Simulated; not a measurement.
# AlNH₃ (quartet): B3LYP, BHLYP, CAM-B3LYP over a scan of the distance Al1–H4 along a hydrogen transfer, cc-pVDZ

How well do these functionals follow the top wave-function level for AlNH₃ (quartet) over a scan of the distance Al1–H4 along a hydrogen transfer?

Program: an electronic-structure code, Gaussian basis. Level of theory: cc-pVDZ, all electrons in the functionals. These are calculated values, not measurements.

The runs, in order: B3LYP, BHLYP, CAM-B3LYP, at 1.475 Å; 1.586 Å; 1.644 Å; 1.702 Å; 1.759 Å; 1.817 Å; 1.875 Å; 1.933 Å; 1.991 Å.

20 further runs of the same task are left out: 9 for a known fault of the program, 11 that didn't finish.

## (1) The geometry

The geometry derives from fragments relaxed apart (PBE0/def2-TZVP) and kept rigid, so it is no stationary point. A hydrogen atom is moved between rigid fragments.

5 atoms, charge 0, spin multiplicity 4.

Atoms are counted from 1 here; the program's logs count them from 0.

Bond lengths: Al1–H2 1.586 Å, Al1–H3 1.586 Å, Al1–H4 1.586 Å. Angles: H2–Al1–H3 120.0°, H2–Al1–H4 120.0°, H3–Al1–H4 120.0°.

No dispersion term is added. B3LYP takes the VWN-RPA correlation.

The geometry shown and the zero of energy belong to the point 1.586 Å. The yardstick, UCCSDT(Q), and other wave-function levels (R restricted, U unrestricted, valence and pair active spaces) come from earlier runs.

## (2) B3LYP, 1.475 Å

File in.yaml:

```yaml
crystal:
  periodic: [false, false, false]
  atoms:
    - {symbol: Al, position_ang: [-0.962068, 0.000000, 0.000000]}
    - {symbol: H, position_ang: [-1.754991, 1.373384, 0.000000]}
    - {symbol: H, position_ang: [-1.754991, -1.373384, 0.000000]}
    - {symbol: H, position_ang: [0.512932, 0.000000, 0.000000]}
    - {symbol: N, position_ang: [2.068932, 0.000000, 0.000000]}
basis:
  gaussian: {orbitals: cc-pVDZ}
magnetization: {spin_polarized: true, initial_magnetization: 3}
hamiltonian: {xc: {name: B3LYP}}
```

Launch:

```console
> dft run in.yaml --threads 1 --pin off --events-out ev --progress --plain --max-ram 2393MiB
```

Output, shortened:

```text
Functional definition: B3LYP
  name "B3LYP"
  cite "Stephens, Devlin, Chabalowski & Frisch, J. Phys. Chem. 98, 11623 (1994) doi:10.1021/j100096a001"
  cite "Becke, Phys. Rev. A 38, 3098 (1988) doi:10.1103/PhysRevA.38.3098"
  cite "Lee, Yang & Parr, Phys. Rev. B 37, 785 (1988) doi:10.1103/PhysRevB.37.785"
  cite "Vosko, Wilk & Nusair, Can. J. Phys. 58, 1200 (1980) doi:10.1139/p80-159"
[...]
448 factors; integrals over basis functions are off by at most 1.5e-3 eV
[...]
mean field -8130.36036706 eV, -298.7852325331 hartree, gradient 8.0e-5 eV, S^2 3.755343; 0 other end points of the search recorded, 0 dependent functions left out
reference -8130.36058863 eV, -298.7852406759 hartree; 13, 10 occupied and 34, 37 virtual orbitals, 448 factors
Total energy: -8130.36058863 eV, -298.7852406759 hartree
```

Wall time 1.4 s (1 thread of Arm Neoverse V1, shared host).

From the report: ⟨S²⟩ of the determinant 3.755 (pure quartet: 3.75).

## (3) B3LYP, 1.586 Å

File in.yaml:

```yaml
crystal:
  periodic: [false, false, false]
  atoms:
    - {symbol: Al, position_ang: [-0.964606, 0.000000, 0.000000]}
    - {symbol: H, position_ang: [-1.757530, 1.373384, 0.000000]}
    - {symbol: H, position_ang: [-1.757530, -1.373384, 0.000000]}
    - {symbol: H, position_ang: [0.621241, 0.000000, 0.000000]}
    - {symbol: N, position_ang: [2.066394, 0.000000, 0.000000]}
basis:
  gaussian: {orbitals: cc-pVDZ}
magnetization: {spin_polarized: true, initial_magnetization: 3}
hamiltonian: {xc: {name: B3LYP}}
```

The command is unchanged.

Output, shortened:

```text
Functional definition: B3LYP
  name "B3LYP"
  cite "Stephens, Devlin, Chabalowski & Frisch, J. Phys. Chem. 98, 11623 (1994) doi:10.1021/j100096a001"
  cite "Becke, Phys. Rev. A 38, 3098 (1988) doi:10.1103/PhysRevA.38.3098"
  cite "Lee, Yang & Parr, Phys. Rev. B 37, 785 (1988) doi:10.1103/PhysRevB.37.785"
  cite "Vosko, Wilk & Nusair, Can. J. Phys. 58, 1200 (1980) doi:10.1139/p80-159"
[...]
448 factors; integrals over basis functions are off by at most 1.0e-3 eV
[...]
mean field -8130.46353801 eV, -298.7890239957 hartree, gradient 8.7e-5 eV, S^2 3.757655; 0 other end points of the search recorded, 0 dependent functions left out
reference -8130.46376038 eV, -298.7890321678 hartree; 13, 10 occupied and 34, 37 virtual orbitals, 448 factors
Total energy: -8130.46376038 eV, -298.7890321678 hartree
```

It took 1.4 s on 1 thread of Arm Neoverse V1, shared host.

From the report: ⟨S²⟩ of the determinant 3.758 (pure quartet: 3.75).

## (4) B3LYP, 1.644 Å

File in.yaml:

```yaml
crystal:
  periodic: [false, false, false]
  atoms:
    - {symbol: Al, position_ang: [-0.965938, 0.000000, 0.000000]}
    - {symbol: H, position_ang: [-1.758862, 1.373384, 0.000000]}
    - {symbol: H, position_ang: [-1.758862, -1.373384, 0.000000]}
    - {symbol: H, position_ang: [0.678062, 0.000000, 0.000000]}
    - {symbol: N, position_ang: [2.065062, 0.000000, 0.000000]}
basis:
  gaussian: {orbitals: cc-pVDZ}
magnetization: {spin_polarized: true, initial_magnetization: 3}
hamiltonian: {xc: {name: B3LYP}}
```

Same command.

Output, shortened:

```text
Functional definition: B3LYP
  name "B3LYP"
  cite "Stephens, Devlin, Chabalowski & Frisch, J. Phys. Chem. 98, 11623 (1994) doi:10.1021/j100096a001"
  cite "Becke, Phys. Rev. A 38, 3098 (1988) doi:10.1103/PhysRevA.38.3098"
  cite "Lee, Yang & Parr, Phys. Rev. B 37, 785 (1988) doi:10.1103/PhysRevB.37.785"
  cite "Vosko, Wilk & Nusair, Can. J. Phys. 58, 1200 (1980) doi:10.1139/p80-159"
[...]
448 factors; integrals over basis functions are off by at most 1.0e-3 eV
[...]
mean field -8130.48574065 eV, -298.7898399276 hartree, gradient 1.4e-5 eV, S^2 3.758914; 0 other end points of the search recorded, 0 dependent functions left out
reference -8130.48596375 eV, -298.7898481266 hartree; 13, 10 occupied and 34, 37 virtual orbitals, 448 factors
Total energy: -8130.48596375 eV, -298.7898481266 hartree
```

It took 1.5 s on 1 thread of Arm Neoverse V1, shared host.

From the report: ⟨S²⟩ of the determinant 3.759 (pure quartet: 3.75).

From 1.586 Å: -22.2 meV.

## (5) B3LYP, 1.702 Å

File in.yaml:

```yaml
crystal:
  periodic: [false, false, false]
  atoms:
    - {symbol: Al, position_ang: [-0.967266, 0.000000, 0.000000]}
    - {symbol: H, position_ang: [-1.760190, 1.373384, 0.000000]}
    - {symbol: H, position_ang: [-1.760190, -1.373384, 0.000000]}
    - {symbol: H, position_ang: [0.734734, 0.000000, 0.000000]}
    - {symbol: N, position_ang: [2.063734, 0.000000, 0.000000]}
basis:
  gaussian: {orbitals: cc-pVDZ}
magnetization: {spin_polarized: true, initial_magnetization: 3}
hamiltonian: {xc: {name: B3LYP}}
```

Launched as before.

Output, shortened:

```text
Functional definition: B3LYP
  name "B3LYP"
  cite "Stephens, Devlin, Chabalowski & Frisch, J. Phys. Chem. 98, 11623 (1994) doi:10.1021/j100096a001"
  cite "Becke, Phys. Rev. A 38, 3098 (1988) doi:10.1103/PhysRevA.38.3098"
  cite "Lee, Yang & Parr, Phys. Rev. B 37, 785 (1988) doi:10.1103/PhysRevB.37.785"
  cite "Vosko, Wilk & Nusair, Can. J. Phys. 58, 1200 (1980) doi:10.1139/p80-159"
[...]
446 factors; integrals over basis functions are off by at most 1.4e-3 eV
[...]
mean field -8130.50624067 eV, -298.7905932896 hartree, gradient 1.7e-5 eV, S^2 3.759803; 0 other end points of the search recorded, 0 dependent functions left out
reference -8130.50646474 eV, -298.7906015238 hartree; 13, 10 occupied and 34, 37 virtual orbitals, 446 factors
Total energy: -8130.50646474 eV, -298.7906015238 hartree
```

Wall time 1.5 s (1 thread of Arm Neoverse V1, shared host).

From the report: ⟨S²⟩ of the determinant 3.760 (pure quartet: 3.75).

From 1.586 Å: -42.7 meV.

## (6) B3LYP, 1.759 Å

File in.yaml:

```yaml
crystal:
  periodic: [false, false, false]
  atoms:
    - {symbol: Al, position_ang: [-0.968572, 0.000000, 0.000000]}
    - {symbol: H, position_ang: [-1.761495, 1.373384, 0.000000]}
    - {symbol: H, position_ang: [-1.761495, -1.373384, 0.000000]}
    - {symbol: H, position_ang: [0.790428, 0.000000, 0.000000]}
    - {symbol: N, position_ang: [2.062428, 0.000000, 0.000000]}
basis:
  gaussian: {orbitals: cc-pVDZ}
magnetization: {spin_polarized: true, initial_magnetization: 3}
hamiltonian: {xc: {name: B3LYP}}
```

Launched as before.

Output, shortened:

```text
Functional definition: B3LYP
  name "B3LYP"
  cite "Stephens, Devlin, Chabalowski & Frisch, J. Phys. Chem. 98, 11623 (1994) doi:10.1021/j100096a001"
  cite "Becke, Phys. Rev. A 38, 3098 (1988) doi:10.1103/PhysRevA.38.3098"
  cite "Lee, Yang & Parr, Phys. Rev. B 37, 785 (1988) doi:10.1103/PhysRevB.37.785"
  cite "Vosko, Wilk & Nusair, Can. J. Phys. 58, 1200 (1980) doi:10.1139/p80-159"
[...]
446 factors; integrals over basis functions are off by at most 1.3e-3 eV
[...]
mean field -8130.53367296 eV, -298.7916014075 hartree, gradient 8.4e-5 eV, S^2 3.760043; 0 other end points of the search recorded, 0 dependent functions left out
reference -8130.53389814 eV, -298.7916096829 hartree; 13, 10 occupied and 34, 37 virtual orbitals, 446 factors
Total energy: -8130.53389814 eV, -298.7916096829 hartree
```

Run time: 1.5 s. Hardware: 1 thread of Arm Neoverse V1, shared host.

From the report: ⟨S²⟩ of the determinant 3.760 (pure quartet: 3.75).

From 1.586 Å: -70.1 meV.

## (7) B3LYP, 1.817 Å

File in.yaml:

```yaml
crystal:
  periodic: [false, false, false]
  atoms:
    - {symbol: Al, position_ang: [-0.969900, 0.000000, 0.000000]}
    - {symbol: H, position_ang: [-1.762824, 1.373384, 0.000000]}
    - {symbol: H, position_ang: [-1.762824, -1.373384, 0.000000]}
    - {symbol: H, position_ang: [0.847100, 0.000000, 0.000000]}
    - {symbol: N, position_ang: [2.061100, 0.000000, 0.000000]}
basis:
  gaussian: {orbitals: cc-pVDZ}
magnetization: {spin_polarized: true, initial_magnetization: 3}
hamiltonian: {xc: {name: B3LYP}}
```

The command is unchanged.

Output, shortened:

```text
Functional definition: B3LYP
  name "B3LYP"
  cite "Stephens, Devlin, Chabalowski & Frisch, J. Phys. Chem. 98, 11623 (1994) doi:10.1021/j100096a001"
  cite "Becke, Phys. Rev. A 38, 3098 (1988) doi:10.1103/PhysRevA.38.3098"
  cite "Lee, Yang & Parr, Phys. Rev. B 37, 785 (1988) doi:10.1103/PhysRevB.37.785"
  cite "Vosko, Wilk & Nusair, Can. J. Phys. 58, 1200 (1980) doi:10.1139/p80-159"
[...]
448 factors; integrals over basis functions are off by at most 1.1e-3 eV
[...]
mean field -8130.56993654 eV, -298.7929340697 hartree, gradient 7.2e-5 eV, S^2 3.759606; 0 other end points of the search recorded, 0 dependent functions left out
reference -8130.57016294 eV, -298.7929423897 hartree; 13, 10 occupied and 34, 37 virtual orbitals, 448 factors
Total energy: -8130.57016294 eV, -298.7929423897 hartree
```

It took 1.4 s on 1 thread of Arm Neoverse V1, shared host.

From the report: ⟨S²⟩ of the determinant 3.760 (pure quartet: 3.75).

From 1.586 Å: -106.4 meV.

## (8) B3LYP, 1.875 Å

File in.yaml:

```yaml
crystal:
  periodic: [false, false, false]
  atoms:
    - {symbol: Al, position_ang: [-0.971228, 0.000000, 0.000000]}
    - {symbol: H, position_ang: [-1.764152, 1.373384, 0.000000]}
    - {symbol: H, position_ang: [-1.764152, -1.373384, 0.000000]}
    - {symbol: H, position_ang: [0.903772, 0.000000, 0.000000]}
    - {symbol: N, position_ang: [2.059772, 0.000000, 0.000000]}
basis:
  gaussian: {orbitals: cc-pVDZ}
magnetization: {spin_polarized: true, initial_magnetization: 3}
hamiltonian: {xc: {name: B3LYP}}
```

Launched as before.

Output, shortened:

```text
Functional definition: B3LYP
  name "B3LYP"
  cite "Stephens, Devlin, Chabalowski & Frisch, J. Phys. Chem. 98, 11623 (1994) doi:10.1021/j100096a001"
  cite "Becke, Phys. Rev. A 38, 3098 (1988) doi:10.1103/PhysRevA.38.3098"
  cite "Lee, Yang & Parr, Phys. Rev. B 37, 785 (1988) doi:10.1103/PhysRevB.37.785"
  cite "Vosko, Wilk & Nusair, Can. J. Phys. 58, 1200 (1980) doi:10.1139/p80-159"
[...]
448 factors; integrals over basis functions are off by at most 1.0e-3 eV
[...]
mean field -8130.60525180 eV, -298.7942318815 hartree, gradient 6.1e-5 eV, S^2 3.758723; 0 other end points of the search recorded, 0 dependent functions left out
reference -8130.60547934 eV, -298.7942402436 hartree; 13, 10 occupied and 34, 37 virtual orbitals, 448 factors
Total energy: -8130.60547934 eV, -298.7942402436 hartree
```

Run time: 1.5 s. Hardware: 1 thread of Arm Neoverse V1, shared host.

From the report: ⟨S²⟩ of the determinant 3.759 (pure quartet: 3.75).

From 1.586 Å: -141.7 meV.

## (9) B3LYP, 1.933 Å

File in.yaml:

```yaml
crystal:
  periodic: [false, false, false]
  atoms:
    - {symbol: Al, position_ang: [-0.972557, 0.000000, 0.000000]}
    - {symbol: H, position_ang: [-1.765480, 1.373384, 0.000000]}
    - {symbol: H, position_ang: [-1.765480, -1.373384, 0.000000]}
    - {symbol: H, position_ang: [0.960443, 0.000000, 0.000000]}
    - {symbol: N, position_ang: [2.058443, 0.000000, 0.000000]}
basis:
  gaussian: {orbitals: cc-pVDZ}
magnetization: {spin_polarized: true, initial_magnetization: 3}
hamiltonian: {xc: {name: B3LYP}}
```

Launched as before.

Output, shortened:

```text
Functional definition: B3LYP
  name "B3LYP"
  cite "Stephens, Devlin, Chabalowski & Frisch, J. Phys. Chem. 98, 11623 (1994) doi:10.1021/j100096a001"
  cite "Becke, Phys. Rev. A 38, 3098 (1988) doi:10.1103/PhysRevA.38.3098"
  cite "Lee, Yang & Parr, Phys. Rev. B 37, 785 (1988) doi:10.1103/PhysRevB.37.785"
  cite "Vosko, Wilk & Nusair, Can. J. Phys. 58, 1200 (1980) doi:10.1139/p80-159"
[...]
448 factors; integrals over basis functions are off by at most 1.0e-3 eV
[...]
mean field -8130.61866181 eV, -298.7947246903 hartree, gradient 5.3e-5 eV, S^2 3.757733; 0 other end points of the search recorded, 0 dependent functions left out
reference -8130.61889032 eV, -298.7947330879 hartree; 13, 10 occupied and 34, 37 virtual orbitals, 448 factors
Total energy: -8130.61889032 eV, -298.7947330879 hartree
```

It took 1.4 s on 1 thread of Arm Neoverse V1, shared host.

From the report: ⟨S²⟩ of the determinant 3.758 (pure quartet: 3.75).

From 1.586 Å: -155.1 meV.

## (10) B3LYP, 1.991 Å

File in.yaml:

```yaml
crystal:
  periodic: [false, false, false]
  atoms:
    - {symbol: Al, position_ang: [-0.973885, 0.000000, 0.000000]}
    - {symbol: H, position_ang: [-1.766809, 1.373384, 0.000000]}
    - {symbol: H, position_ang: [-1.766809, -1.373384, 0.000000]}
    - {symbol: H, position_ang: [1.017115, 0.000000, 0.000000]}
    - {symbol: N, position_ang: [2.057115, 0.000000, 0.000000]}
basis:
  gaussian: {orbitals: cc-pVDZ}
magnetization: {spin_polarized: true, initial_magnetization: 3}
hamiltonian: {xc: {name: B3LYP}}
```

Same command.

Output, shortened:

```text
Functional definition: B3LYP
  name "B3LYP"
  cite "Stephens, Devlin, Chabalowski & Frisch, J. Phys. Chem. 98, 11623 (1994) doi:10.1021/j100096a001"
  cite "Becke, Phys. Rev. A 38, 3098 (1988) doi:10.1103/PhysRevA.38.3098"
  cite "Lee, Yang & Parr, Phys. Rev. B 37, 785 (1988) doi:10.1103/PhysRevB.37.785"
  cite "Vosko, Wilk & Nusair, Can. J. Phys. 58, 1200 (1980) doi:10.1139/p80-159"
[...]
446 factors; integrals over basis functions are off by at most 1.5e-3 eV
[...]
mean field -8130.57688148 eV, -298.7931892913 hartree, gradient 4.5e-5 eV, S^2 3.756874; 0 other end points of the search recorded, 0 dependent functions left out
reference -8130.57711075 eV, -298.7931977169 hartree; 13, 10 occupied and 34, 37 virtual orbitals, 446 factors
Total energy: -8130.57711075 eV, -298.7931977169 hartree
```

Wall time 1.4 s (1 thread of Arm Neoverse V1, shared host).

From the report: ⟨S²⟩ of the determinant 3.757 (pure quartet: 3.75).

From 1.586 Å: -113.4 meV.

## (11) BHLYP, 1.475 Å

File in.yaml:

```yaml
crystal:
  periodic: [false, false, false]
  atoms:
    - {symbol: Al, position_ang: [-0.962068, 0.000000, 0.000000]}
    - {symbol: H, position_ang: [-1.754991, 1.373384, 0.000000]}
    - {symbol: H, position_ang: [-1.754991, -1.373384, 0.000000]}
    - {symbol: H, position_ang: [0.512932, 0.000000, 0.000000]}
    - {symbol: N, position_ang: [2.068932, 0.000000, 0.000000]}
basis:
  gaussian: {orbitals: cc-pVDZ}
magnetization: {spin_polarized: true, initial_magnetization: 3}
hamiltonian: {xc: {name: BHLYP}}
```

The command is unchanged.

Output, shortened:

```text
Functional definition: BHLYP
  name "BHLYP"
  cite "Becke, J. Chem. Phys. 98, 1372 (1993) doi:10.1063/1.464304"
  cite "Becke, Phys. Rev. A 38, 3098 (1988) doi:10.1103/PhysRevA.38.3098"
  cite "Lee, Yang & Parr, Phys. Rev. B 37, 785 (1988) doi:10.1103/PhysRevB.37.785"
[...]
448 factors; integrals over basis functions are off by at most 1.5e-3 eV
[...]
mean field -8129.17122182 eV, -298.7415322517 hartree, gradient 3.0e-5 eV, S^2 3.757890; 0 other end points of the search recorded, 0 dependent functions left out
reference -8129.17137200 eV, -298.7415377709 hartree; 13, 10 occupied and 34, 37 virtual orbitals, 448 factors
Total energy: -8129.17137200 eV, -298.7415377709 hartree
```

Run time: 1.4 s. Hardware: 1 thread of Arm Neoverse V1, shared host.

From the report: ⟨S²⟩ of the determinant 3.758 (pure quartet: 3.75).

## (12) BHLYP, 1.586 Å

File in.yaml:

```yaml
crystal:
  periodic: [false, false, false]
  atoms:
    - {symbol: Al, position_ang: [-0.964606, 0.000000, 0.000000]}
    - {symbol: H, position_ang: [-1.757530, 1.373384, 0.000000]}
    - {symbol: H, position_ang: [-1.757530, -1.373384, 0.000000]}
    - {symbol: H, position_ang: [0.621241, 0.000000, 0.000000]}
    - {symbol: N, position_ang: [2.066394, 0.000000, 0.000000]}
basis:
  gaussian: {orbitals: cc-pVDZ}
magnetization: {spin_polarized: true, initial_magnetization: 3}
hamiltonian: {xc: {name: BHLYP}}
```

The command is unchanged.

Output, shortened:

```text
Functional definition: BHLYP
  name "BHLYP"
  cite "Becke, J. Chem. Phys. 98, 1372 (1993) doi:10.1063/1.464304"
  cite "Becke, Phys. Rev. A 38, 3098 (1988) doi:10.1103/PhysRevA.38.3098"
  cite "Lee, Yang & Parr, Phys. Rev. B 37, 785 (1988) doi:10.1103/PhysRevB.37.785"
[...]
448 factors; integrals over basis functions are off by at most 1.0e-3 eV
[...]
mean field -8129.20467817 eV, -298.7427617500 hartree, gradient 3.8e-5 eV, S^2 3.762692; 0 other end points of the search recorded, 0 dependent functions left out
reference -8129.20482859 eV, -298.7427672777 hartree; 13, 10 occupied and 34, 37 virtual orbitals, 448 factors
Total energy: -8129.20482859 eV, -298.7427672777 hartree
```

Run time: 1.4 s. Hardware: 1 thread of Arm Neoverse V1, shared host.

From the report: ⟨S²⟩ of the determinant 3.763 (pure quartet: 3.75).

## (13) BHLYP, 1.644 Å

File in.yaml:

```yaml
crystal:
  periodic: [false, false, false]
  atoms:
    - {symbol: Al, position_ang: [-0.965938, 0.000000, 0.000000]}
    - {symbol: H, position_ang: [-1.758862, 1.373384, 0.000000]}
    - {symbol: H, position_ang: [-1.758862, -1.373384, 0.000000]}
    - {symbol: H, position_ang: [0.678062, 0.000000, 0.000000]}
    - {symbol: N, position_ang: [2.065062, 0.000000, 0.000000]}
basis:
  gaussian: {orbitals: cc-pVDZ}
magnetization: {spin_polarized: true, initial_magnetization: 3}
hamiltonian: {xc: {name: BHLYP}}
```

Launched as before.

Output, shortened:

```text
Functional definition: BHLYP
  name "BHLYP"
  cite "Becke, J. Chem. Phys. 98, 1372 (1993) doi:10.1063/1.464304"
  cite "Becke, Phys. Rev. A 38, 3098 (1988) doi:10.1103/PhysRevA.38.3098"
  cite "Lee, Yang & Parr, Phys. Rev. B 37, 785 (1988) doi:10.1103/PhysRevB.37.785"
[...]
448 factors; integrals over basis functions are off by at most 1.0e-3 eV
[...]
mean field -8129.19122150 eV, -298.7422672264 hartree, gradient 9.2e-6 eV, S^2 3.765703; 0 other end points of the search recorded, 0 dependent functions left out
reference -8129.19137224 eV, -298.7422727661 hartree; 13, 10 occupied and 34, 37 virtual orbitals, 448 factors
Total energy: -8129.19137224 eV, -298.7422727661 hartree
```

Wall time 1.4 s (1 thread of Arm Neoverse V1, shared host).

From the report: ⟨S²⟩ of the determinant 3.766 (pure quartet: 3.75).

From 1.586 Å: +13.5 meV.

## (14) BHLYP, 1.702 Å

File in.yaml:

```yaml
crystal:
  periodic: [false, false, false]
  atoms:
    - {symbol: Al, position_ang: [-0.967266, 0.000000, 0.000000]}
    - {symbol: H, position_ang: [-1.760190, 1.373384, 0.000000]}
    - {symbol: H, position_ang: [-1.760190, -1.373384, 0.000000]}
    - {symbol: H, position_ang: [0.734734, 0.000000, 0.000000]}
    - {symbol: N, position_ang: [2.063734, 0.000000, 0.000000]}
basis:
  gaussian: {orbitals: cc-pVDZ}
magnetization: {spin_polarized: true, initial_magnetization: 3}
hamiltonian: {xc: {name: BHLYP}}
```

The command is unchanged.

Output, shortened:

```text
Functional definition: BHLYP
  name "BHLYP"
  cite "Becke, J. Chem. Phys. 98, 1372 (1993) doi:10.1063/1.464304"
  cite "Becke, Phys. Rev. A 38, 3098 (1988) doi:10.1103/PhysRevA.38.3098"
  cite "Lee, Yang & Parr, Phys. Rev. B 37, 785 (1988) doi:10.1103/PhysRevB.37.785"
[...]
446 factors; integrals over basis functions are off by at most 1.4e-3 eV
[...]
mean field -8129.18226057 eV, -298.7419379183 hartree, gradient 4.4e-5 eV, S^2 3.768115; 0 other end points of the search recorded, 0 dependent functions left out
reference -8129.18241180 eV, -298.7419434760 hartree; 13, 10 occupied and 34, 37 virtual orbitals, 446 factors
Total energy: -8129.18241180 eV, -298.7419434760 hartree
```

Wall time 1.4 s (1 thread of Arm Neoverse V1, shared host).

From the report: ⟨S²⟩ of the determinant 3.768 (pure quartet: 3.75).

From 1.586 Å: +22.4 meV.

## (15) BHLYP, 1.759 Å

File in.yaml:

```yaml
crystal:
  periodic: [false, false, false]
  atoms:
    - {symbol: Al, position_ang: [-0.968572, 0.000000, 0.000000]}
    - {symbol: H, position_ang: [-1.761495, 1.373384, 0.000000]}
    - {symbol: H, position_ang: [-1.761495, -1.373384, 0.000000]}
    - {symbol: H, position_ang: [0.790428, 0.000000, 0.000000]}
    - {symbol: N, position_ang: [2.062428, 0.000000, 0.000000]}
basis:
  gaussian: {orbitals: cc-pVDZ}
magnetization: {spin_polarized: true, initial_magnetization: 3}
hamiltonian: {xc: {name: BHLYP}}
```

Same command.

Output, shortened:

```text
Functional definition: BHLYP
  name "BHLYP"
  cite "Becke, J. Chem. Phys. 98, 1372 (1993) doi:10.1063/1.464304"
  cite "Becke, Phys. Rev. A 38, 3098 (1988) doi:10.1103/PhysRevA.38.3098"
  cite "Lee, Yang & Parr, Phys. Rev. B 37, 785 (1988) doi:10.1103/PhysRevB.37.785"
[...]
446 factors; integrals over basis functions are off by at most 1.3e-3 eV
[...]
mean field -8129.19139030 eV, -298.7422734296 hartree, gradient 3.5e-5 eV, S^2 3.769009; 0 other end points of the search recorded, 0 dependent functions left out
reference -8129.19154217 eV, -298.7422790108 hartree; 13, 10 occupied and 34, 37 virtual orbitals, 446 factors
Total energy: -8129.19154217 eV, -298.7422790108 hartree
```

Run time: 1.4 s. Hardware: 1 thread of Arm Neoverse V1, shared host.

From the report: ⟨S²⟩ of the determinant 3.769 (pure quartet: 3.75).

From 1.586 Å: +13.3 meV.

[end of part 1 of 2]
